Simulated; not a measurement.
PBE against other levels and measurement: 1T (CdI2-type) SnSe2

Programs: an electronic-structure code.

| property | PBE | LDA | PBEsol | reference | PBE less reference |
|---|---|---|---|---|---|
| lattice constant a (Å) | 3.872 | 3.800 | 3.818 | – | – |
| lattice parameter c (Å) | 6.964 | 5.893 | 6.155 | 6.14* | +13.4 % |
| bulk modulus B0 (GPa) | 2.96 | 30.2 | 17.4 | – | – |
| cohesive energy (eV/atom) | 3.15 | 4.00 | 3.54 | – | – |
| band gap (eV), at the measured cell, all with SOC | 0.48 (indirect) | 0.33 | 0.41 | 0.98* | -0.50 eV |
| elastic constant C11 (GPa) | 83.8 | 110 | 102 | – | – |
| elastic constant C33 (GPa) | 2.63 | 33.0 | 18.1 | – | – |
| elastic constant C44 (GPa) | 1.19 | 11.0 | 7.44 | – | – |
| Voigt–Reuss–Hill bulk modulus (GPa) | 13.5 | 38.2 | 26.8 | – | – |
| polycrystal shear modulus (GPa) | 9.36 | 20.0 | 16.7 | – | – |
| enthalpy of formation (eV/atom) | -0.356 | -0.326 | -0.342 | -0.43* | +0.074 eV/atom |
| interlayer binding energy (meV/Å²) | 0.9 | 13.6 | 4.7 | – | – |
| Γ–Γ gap (eV), at the measured cell, all with SOC | 1.04 | 0.83 | 0.95 | – | – |

PBE is well off the measurement for the lattice parameter c (+13.4 %); band gap (-0.50 eV).  In between, or not called against an uncorrected reference: formation enthalpy (+0.074 eV/atom). Where no measured value is used, PBE differs from PBEsol by +1.41 % in the lattice constant a; from PBEsol by -83 % in the bulk modulus; from PBEsol by -0.39 eV/atom in the cohesive energy; from PBEsol by -17.8 % in the elastic constant C11; from PBEsol by -85 % in the elastic constant C33; from PBEsol by -84 % in the elastic constant C44; from PBEsol by -50 % in the Voigt–Reuss–Hill bulk modulus; from PBEsol by -44 % in the Voigt–Reuss–Hill shear modulus; from PBEsol by -81 % in the interlayer binding energy; from PBEsol by +0.09 eV in the direct gap at Γ.

A star marks values at room or unstated temperature without corrections; heat and zero-point motion as a rule enlarge cells and lower moduli and gaps.

Called well off beyond 0.38 eV for the band gap, 0.161 eV/atom for the formation enthalpy (bounds picked here from the quality of each reference); against an uncorrected reference the lattice parameter c is called beyond 1 % where a correction would as a rule widen the miss, else beyond 3 %.

Free atoms are spin-polarised, in the lowest state found; at levels without +SOC their spin–orbit coupling is left out.

Spin–orbit coupling is included in the two gap rows only and left out of all other rows.

Differences are worked out from the printed values.

The references are measured values: lattice parameter c temperature unstated, band gap temperature unstated, formation enthalpy room temperature.

Unless a row names a cell, each level is at its own relaxed cell.

Density-functional gaps are differences of (generalised) Kohn–Sham levels.

Caveats: LDA has no dispersion term either, though it tends to give short spacings of layers, chains or molecules (LDA); for a layered or molecular solid the relaxed cell lies over 5 % above the published volume, where the minimum can be shallow (PBE); the cell comes from a level without a dispersion term, which matters for the spacing of layers, chains or molecules (PBE, PBEsol). The program's density-functional and Hartree–Fock values are scalar-relativistic unless marked +SOC, with PAW data made under PBE.

References as tabulated in Gonzalez and Oleynik (2016), arXiv:1609.04381; Zhang et al. (2018), doi:10.1038/s41524-018-0065-z.
